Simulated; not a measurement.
**CHSi (doublet): one geometry, many settings at distance Si1–H3 = 1.817 Å**

Aim: run CHSi (doublet) at one geometry under a spread of methods and options, and see what each costs and gives.

Method: the settings change from run to run; program: unnamed code, Gaussian basis.

24 further runs of the same task are left out: 5 for a known fault of the program, 16 that didn't finish, 3 set aside as unsound or not needed.

### Step 1. What is computed

The geometry derives from a PBE0/def2-TZVP stationary point (not a proven minimum). One bond is set to the value named and the two fragments are kept rigid.

3 atoms, charge 0, spin multiplicity 2.

Atoms are counted from 1 here; the program's logs count them from 0.

Bond lengths: Si1–C2 1.726 Å.

### Step 2. NEVPT2(3,2)/6-31G

Input file in.yaml:

```yaml
crystal:
  periodic: [false, false, false]
  atoms:
    - {symbol: Si, position_ang: [0.000000, 0.000000, -0.030243]}
    - {symbol: C, position_ang: [0.000000, 0.000000, -1.756513]}
    - {symbol: H, position_ang: [0.000000, 0.000000, 1.786757]}
basis:
  gaussian: {orbitals: 6-31G}
magnetization: {spin_polarized: false, initial_magnetization: 1}
correlation: {method: sc_nevpt2, electrons: outside_noble_gas, active_space: {window: {electrons: 3, orbitals: 2}}}
```

On the command line:

```sh
> dft run in.yaml --threads 1 --pin off --events-out ev --progress --plain --max-ram 2393MiB
```

Log:

```text
Functional definition: HF
  name "HF"
  cite "Fock, Z. Phys. 61, 126 (1930) doi:10.1007/BF01340294"
  parent pbe
  exchange = exact_x
  correlation = 0
299 factors; integrals over basis functions are off by at most 1.4e-4 eV
mean field evaluation 1: about -8898.1386 eV, gradient 1.5e1 eV
mean field evaluation 2: about -8898.1406 eV, gradient 1.5e1 eV
mean field evaluation 4: about -8899.0857 eV, gradient 2.0e0 eV
mean field evaluation 8: about -8899.1577 eV, gradient 1.8e-1 eV
mean field evaluation 16: about -8899.1548 eV, gradient 3.2e-1 eV
mean field evaluation 32: about -8898.4443 eV, gradient 4.9e0 eV
mean field -8899.16121519 eV, -327.0381425902 hartree, gradient 8.5e-7 eV, S^2 0.750000; 8 other end points of the search recorded, 0 dependent functions left out
reference -8899.16121519 eV, -327.0381425902 hartree; 11, 10 occupied and 13, 14 virtual orbitals, 299 factors
state -8899.16121519 eV, -327.0381425902 hartree
state -8899.16121519 eV, -327.0381425902 hartree; corrected -8903.11058520 eV, -327.1832792612 hartree
WARN: 1 active orbitals are nearly empty or full. The corrections depend on them more than the energy does, and are more stable in an active space without them
Total energy: -8903.11058520 eV, -327.1832792612 hartree
```

It took 0.42 s on 1 thread of Arm Neoverse V1, shared host.

From the report: 1 determinant; active occupations 2.00, 1.00. The report marks this result as in doubt.

### Step 3. MP2 on ROHF/6-31G

Edit in.yaml of step 2 so:

```diff
@@ -9,2 +9,2 @@
 magnetization: {spin_polarized: false, initial_magnetization: 1}
-correlation: {method: sc_nevpt2, electrons: outside_noble_gas, active_space: {window: {electrons: 3, orbitals: 2}}}
+correlation: {method: mp2, electrons: all}
```

Launched as before.

Log:

```text
Functional definition: HF
  name "HF"
  cite "Fock, Z. Phys. 61, 126 (1930) doi:10.1007/BF01340294"
  parent pbe
  exchange = exact_x
  correlation = 0
299 factors; integrals over basis functions are off by at most 1.4e-4 eV
mean field evaluation 1: about -8898.1386 eV, gradient 1.5e1 eV
mean field evaluation 2: about -8898.1406 eV, gradient 1.5e1 eV
mean field evaluation 4: about -8899.0857 eV, gradient 2.0e0 eV
mean field evaluation 8: about -8899.1577 eV, gradient 1.8e-1 eV
mean field evaluation 16: about -8899.1548 eV, gradient 3.2e-1 eV
mean field evaluation 32: about -8898.4443 eV, gradient 4.9e0 eV
mean field -8899.16121519 eV, -327.0381425902 hartree, gradient 8.5e-7 eV, S^2 0.750000; 8 other end points of the search recorded, 0 dependent functions left out
mean field evaluation 64: about -8899.7619 eV, gradient 2.1e0 eV
unrestricted determinant -8899.88779374 eV, -327.0648438592 hartree, S^2 2.0480
reference -8899.16121519 eV, -327.0381425902 hartree; 11, 10 occupied and 13, 14 virtual orbitals, 299 factors
second order -4.37614184 eV of doubles, -0.00812644 eV of singles
Total energy: -8903.54548348 eV, -327.1992614778 hartree
```

Wall time 0.33 s (1 thread of Arm Neoverse V1, shared host).

### Step 4. NEVPT2(9,5)/6-31G

Edit in.yaml of step 3 so:

```diff
@@ -9,2 +9,2 @@
 magnetization: {spin_polarized: false, initial_magnetization: 1}
-correlation: {method: mp2, electrons: all}
+correlation: {method: sc_nevpt2, electrons: outside_noble_gas, active_space: {window: {electrons: 9, orbitals: 5}}}
```

The command is unchanged.

Log:

```text
Functional definition: HF
  name "HF"
  cite "Fock, Z. Phys. 61, 126 (1930) doi:10.1007/BF01340294"
  parent pbe
  exchange = exact_x
  correlation = 0
299 factors; integrals over basis functions are off by at most 1.4e-4 eV
mean field evaluation 1: about -8898.1386 eV, gradient 1.5e1 eV
mean field evaluation 2: about -8898.1406 eV, gradient 1.5e1 eV
mean field evaluation 4: about -8899.0857 eV, gradient 2.0e0 eV
mean field evaluation 8: about -8899.1577 eV, gradient 1.8e-1 eV
mean field evaluation 16: about -8899.1548 eV, gradient 3.2e-1 eV
mean field evaluation 32: about -8898.4443 eV, gradient 4.9e0 eV
mean field -8899.16121519 eV, -327.0381425902 hartree, gradient 8.5e-7 eV, S^2 0.750000; 8 other end points of the search recorded, 0 dependent functions left out
reference -8899.16121519 eV, -327.0381425902 hartree; 11, 10 occupied and 13, 14 virtual orbitals, 299 factors
state -8899.16121519 eV, -327.0381425902 hartree
state -8899.16121519 eV, -327.0381425902 hartree; corrected -8902.38052363 eV, -327.1564499931 hartree
Total energy: -8902.38052363 eV, -327.1564499931 hartree
```

Wall time 0.42 s (1 thread of Arm Neoverse V1, shared host).

From the report: 1 determinant; active occupations 2.00, 2.00, 2.00, 2.00, 1.00.

### Step 5. CCSD(T) on ROHF/6-31G

Edit in.yaml of step 4 so:

```diff
@@ -9,2 +9,3 @@
 magnetization: {spin_polarized: false, initial_magnetization: 1}
-correlation: {method: sc_nevpt2, electrons: outside_noble_gas, active_space: {window: {electrons: 9, orbitals: 5}}}
+correlation: {method: ccsd_t, electrons: outside_noble_gas}
+scf: {lower_state_search: off}
```

Launched as before.

Log:

```text
Functional definition: HF
  name "HF"
  cite "Fock, Z. Phys. 61, 126 (1930) doi:10.1007/BF01340294"
  parent pbe
  exchange = exact_x
  correlation = 0
these checks for a lower state are left out or cut short: stability, starts, cluster_reference, orbital_swaps, neighbouring_geometries, increment
299 factors; integrals over basis functions are off by at most 1.4e-4 eV
mean field evaluation 1: about -8898.1386 eV, gradient 1.5e1 eV
mean field evaluation 2: about -8898.1406 eV, gradient 1.5e1 eV
mean field evaluation 4: about -8899.0857 eV, gradient 2.0e0 eV
mean field evaluation 8: about -8899.1577 eV, gradient 1.8e-1 eV
mean field -8899.16121519 eV, -327.0381425902 hartree, gradient 8.5e-7 eV, S^2 0.750000; 0 other end points of the search recorded, 0 dependent functions left out
6 core orbitals not correlated: weight in the atoms' cores, before any rotation towards them, 1.000 or more for the frozen orbitals, at most 0.000 for the correlated occupied ones
reference -8899.16121519 eV, -327.0381425902 hartree; 5, 4 occupied and 13, 14 virtual orbitals, 299 factors
second order -4.24164790 eV of doubles, -0.00805639 eV of singles
cycle   1  -4.27094712 eV  change   -2.1e-2 eV  update   1.3e-1
cycle   2  -4.61041739 eV  change   -3.4e-1 eV  update   5.4e-2
cycle   3  -4.77934683 eV  change   -1.7e-1 eV  update   3.5e-2
cycle   4  -4.79528969 eV  change   -1.6e-2 eV  update   1.3e-2
cycle   5  -4.80370724 eV  change   -8.4e-3 eV  update   7.2e-3
cycle   6  -4.80225743 eV  change    1.4e-3 eV  update   2.5e-3
cycle   7  -4.80234177 eV  change   -8.4e-5 eV  update   1.2e-3
cycle   8  -4.80251362 eV  change   -1.7e-4 eV  update   5.6e-4
cycle   9  -4.80260210 eV  change   -8.8e-5 eV  update   2.3e-4
cycle  10  -4.80258104 eV  change    2.1e-5 eV  update   1.0e-4
cycle  11  -4.80260694 eV  change   -2.6e-5 eV  update   5.1e-5
cycle  12  -4.80258952 eV  change    1.7e-5 eV  update   2.4e-5
cycle  13  -4.80260495 eV  change   -1.5e-5 eV  update   1.2e-5
cycle  14  -4.80260382 eV  change    1.1e-6 eV  update   6.8e-6
perturbative correction -0.28728332 eV, -0.0105574672 hartree
Total energy: -8904.25110233 eV, -327.2251924926 hartree
Checks for a lower state left out: stability, starts, cluster_reference, orbital_swaps, neighbouring_geometries, increment
```

Wall time 0.36 s (1 thread of Arm Neoverse V1, shared host).

From the report: correlation -5.0899 eV; T1 0.045; largest double amplitude 0.16.

### Step 6. NEVPT2(5,6)/6-31G

Edit in.yaml of step 5 so:

```diff
@@ -9,3 +9,4 @@
 magnetization: {spin_polarized: false, initial_magnetization: 1}
-correlation: {method: ccsd_t, electrons: outside_noble_gas}
-scf: {lower_state_search: off}
+correlation: {method: sc_nevpt2, electrons: all, active_space: {window: {electrons: 5, orbitals: 6}}}
+accuracy: high
+output: {forces: true}
```

The command is unchanged.

Log:

```text
Functional definition: HF
  name "HF"
  cite "Fock, Z. Phys. 61, 126 (1930) doi:10.1007/BF01340294"
  parent pbe
  exchange = exact_x
  correlation = 0
516 factors; integrals over basis functions are off by at most 3.3e-9 eV
mean field evaluation 1: about -8898.1380 eV, gradient 1.5e1 eV
mean field evaluation 2: about -8898.1404 eV, gradient 1.5e1 eV
mean field evaluation 4: about -8899.0859 eV, gradient 2.0e0 eV
mean field evaluation 8: about -8899.1578 eV, gradient 1.8e-1 eV
mean field evaluation 16: about -8899.1613 eV, gradient 2.3e-8 eV
mean field evaluation 32: about -8898.8488 eV, gradient 2.5e0 eV
mean field -8899.16129482 eV, -327.0381455165 hartree, gradient 2.3e-8 eV, S^2 0.750000; 8 other end points of the search recorded, 0 dependent functions left out
reference -8899.16129482 eV, -327.0381455165 hartree; 11, 10 occupied and 13, 14 virtual orbitals, 516 factors
state -8901.86784970 eV, -327.1376095736 hartree
state -8901.86784970 eV, -327.1376095736 hartree; corrected -8903.64334631 eV, -327.2028578706 hartree
the calculation of the forces begins
Total energy: -8903.64334631 eV, -327.2028578706 hartree
Atom 0 at     0.000000     0.000000    -0.030243 Å, force    -0.000000     0.000000     4.960552 eV/Å
Atom 1 at     0.000000     0.000000    -1.756513 Å, force     0.000000     0.000000    -2.827273 eV/Å
Atom 2 at     0.000000     0.000000     1.786757 Å, force     0.000000     0.000000    -2.133278 eV/Å
Dipole moment:     0.000000     0.000000     0.349432 e Å
```

Run time: 1.3 s. Hardware: 1 thread of Arm Neoverse V1, shared host.

From the report: 76 determinants; active occupations 1.91, 1.88, 0.96, 0.12, 0.08, 0.05.

### Step 7. NEVPT2(7,4)/6-31G

Edit in.yaml of step 6 so:

```diff
@@ -9,4 +9,2 @@
 magnetization: {spin_polarized: false, initial_magnetization: 1}
-correlation: {method: sc_nevpt2, electrons: all, active_space: {window: {electrons: 5, orbitals: 6}}}
-accuracy: high
-output: {forces: true}
+correlation: {method: sc_nevpt2, electrons: all, active_space: {window: {electrons: 7, orbitals: 4}}}
```

Same command.

Log:

```text
Functional definition: HF
  name "HF"
  cite "Fock, Z. Phys. 61, 126 (1930) doi:10.1007/BF01340294"
  parent pbe
  exchange = exact_x
  correlation = 0
299 factors; integrals over basis functions are off by at most 1.4e-4 eV
mean field evaluation 1: about -8898.1386 eV, gradient 1.5e1 eV
mean field evaluation 2: about -8898.1406 eV, gradient 1.5e1 eV
mean field evaluation 4: about -8899.0857 eV, gradient 2.0e0 eV
mean field evaluation 8: about -8899.1577 eV, gradient 1.8e-1 eV
mean field evaluation 16: about -8899.1548 eV, gradient 3.2e-1 eV
mean field evaluation 32: about -8898.4443 eV, gradient 4.9e0 eV
mean field -8899.16121519 eV, -327.0381425902 hartree, gradient 8.5e-7 eV, S^2 0.750000; 8 other end points of the search recorded, 0 dependent functions left out
reference -8899.16121519 eV, -327.0381425902 hartree; 11, 10 occupied and 13, 14 virtual orbitals, 299 factors
state -8899.16121519 eV, -327.0381425902 hartree
state -8899.16121519 eV, -327.0381425902 hartree; corrected -8902.75329781 eV, -327.1701491916 hartree
WARN: 3 active orbitals are nearly empty or full. The corrections depend on them more than the energy does, and are more stable in an active space without them
Total energy: -8902.75329781 eV, -327.1701491916 hartree
```

Wall time 0.45 s (1 thread of Arm Neoverse V1, shared host).

From the report: 1 determinant; active occupations 2.00, 2.00, 2.00, 1.00. The report marks this result as in doubt.

(Continued in part 2 of 2.)
